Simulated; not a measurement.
**B₂H₂ (triplet): inputs that go wrong at distance B1–H3 = 2.197 Å**

3 inputs are run for B₂H₂ (triplet) as typed; the log has to tell whether the result can be used and what must change.

Computed with an electronic-structure code, Gaussian basis. Level: the settings change from run to run.

20 further runs of the same task are left out: 2 for a mislabelled method, 12 that didn't finish, 6 set aside as unsound or not needed.

## Step 1: What is computed

The geometry derives from a PBE0/def2-TZVP stationary point (not a proven minimum). One bond is set to the value named and the two fragments are kept rigid.

4 atoms, charge 0, spin multiplicity 3.

Atoms are counted from 1 here; the program's logs count them from 0.

Bond lengths: B1–B2 1.585 Å, B1–H4 1.197 Å. Angles: B2–B1–H4 118.9°.

## Step 2: Attempt 1

in.yaml reads:

```yaml
crystal:
  periodic: [false, false, false]
  atoms:
    - {symbol: B, position_ang: [0.000000, -0.037336, 0.655021]}
    - {symbol: B, position_ang: [0.000000, -0.037336, -0.930061]}
    - {symbol: H, position_ang: [0.000000, 1.886131, 1.716662]}
    - {symbol: H, position_ang: [0.000000, -1.085204, 1.233383]}
basis:
  gaussian: {orbitals: def2-mTZVP, fitting: {mean_field: def2-universal-jkfit}}
magnetization: {spin_polarized: false, initial_magnetization: 2}
hamiltonian: {xc: pbe}
correlation: {active_space: {window: {electrons: 4, orbitals: 4}}}
accuracy: high
```

Launch:

```sh
> dft run in.yaml --threads 1 --pin off --events-out ev --progress --plain --max-ram 2393MiB
```

The program printed:

```text
Error: invalid value for `correlation.active_space`: it starts from restricted Hartree–Fock orbitals; set hamiltonian.xc: hf without magnetization.spin_polarized
```

It took 0.03 s on 1 thread of Intel Xeon 6975P-C, shared host.

**Diagnosis.** The run was refused. An active space is asked on a functional's orbitals. Cure: start from Hartree-Fock.

## Step 3: Attempt 2

in.yaml reads:

```yaml
crystal:
  periodic: [false, false, false]
  atoms:
    - {symbol: B, position_ang: [0.000000, -0.037336, 0.655021]}
    - {symbol: B, position_ang: [0.000000, -0.037336, -0.930061]}
    - {symbol: H, position_ang: [0.000000, 1.886131, 1.716662]}
    - {symbol: H, position_ang: [0.000000, -1.085204, 1.233383]}
basis:
  gaussian: {orbitals: 6-31G, point_charges: [{charge: -1.00, position_ang: [3.248, 0.740, 0.913]}]}
magnetization: {spin_polarized: false, initial_magnetization: 2}
correlation: {method: sc_nevpt2, electrons: all, active_space: {window: {electrons: 4, orbitals: 4}, states: [{multiplicity: 3, irrep: E1u, weights: [1]}]}}
accuracy: high
```

Launched as before.

The program printed:

```text
Functional definition: HF
  name "HF"
  cite "Fock, Z. Phys. 61, 126 (1930) doi:10.1007/BF01340294"
  parent pbe
  exchange = exact_x
  correlation = 0
538 factors; integrals over basis functions are off by at most 4.9e-9 eV
mean field evaluation 1: about -1364.9990 eV, gradient 1.1e1 eV
mean field evaluation 2: about -1365.0009 eV, gradient 1.1e1 eV
mean field evaluation 4: about -1366.7806 eV, gradient 3.2e0 eV
mean field evaluation 8: about -1367.1269 eV, gradient 1.7e-1 eV
mean field evaluation 16: about -1366.5904 eV, gradient 2.1e0 eV
mean field evaluation 32: about -1366.3449 eV, gradient 1.2e0 eV
mean field -1367.12704603 eV, -50.2409922695 hartree, gradient 2.3e-8 eV, S^2 2.000000; 5 other end points of the search recorded, 0 dependent functions left out
reference -1367.12704603 eV, -50.2409922695 hartree; 7, 5 occupied and 15, 17 virtual orbitals, 538 factors
Error: the irrep E1u is not accepted for these orbitals, which take A, or 1 to 1
```

It took 0.18 s on 1 thread of Intel Xeon 6975P-C, shared host.

Diagnosis: The run stopped with an error. The symmetry label isn't in the molecule's group. Fix: name an irrep that the log lists.

## Step 4: Attempt 3

in.yaml reads:

```yaml
crystal:
  periodic: [false, false, false]
  atoms:
    - {symbol: B, position_ang: [0.000000, -0.037336, 0.655021]}
    - {symbol: B, position_ang: [0.000000, -0.037336, -0.930061]}
    - {symbol: H, position_ang: [0.000000, 1.886131, 1.716662]}
    - {symbol: H, position_ang: [0.000000, -1.085204, 1.233383]}
basis:
  gaussian: {orbitals: "6-31G*"}
magnetization: {spin_polarized: false, initial_magnetization: 2}
hamiltonian: {pseudopotentials: {relativity: scalar}}
correlation: {method: fic_mrcisd_q, electrons: valence}
```

Launched as before.

The program printed:

```text
Error: this correlation method needs an active space: name one as the reference
```

Wall time 0.03 s (1 thread of Intel Xeon 6975P-C, shared host).

**Diagnosis.** The run was refused. This method needs an active space and has none. Cure: add an active_space block.

## Step 5: Summary

```
attempt                   level                ended                                                cause    time
      1  CASSCF(4,4)/def2-mTZVP              refused  an active space is asked on a functional's orbitals  0.03 s
      2       NEVPT2(4,4)/6-31G  stopped by an error     the symmetry label isn't in the molecule's group  0.18 s
      3   'fic_mrcisd_q'/6-31G*              refused       this method needs an active space and has none  0.03 s
```

2 refused, 1 stopped by an error.
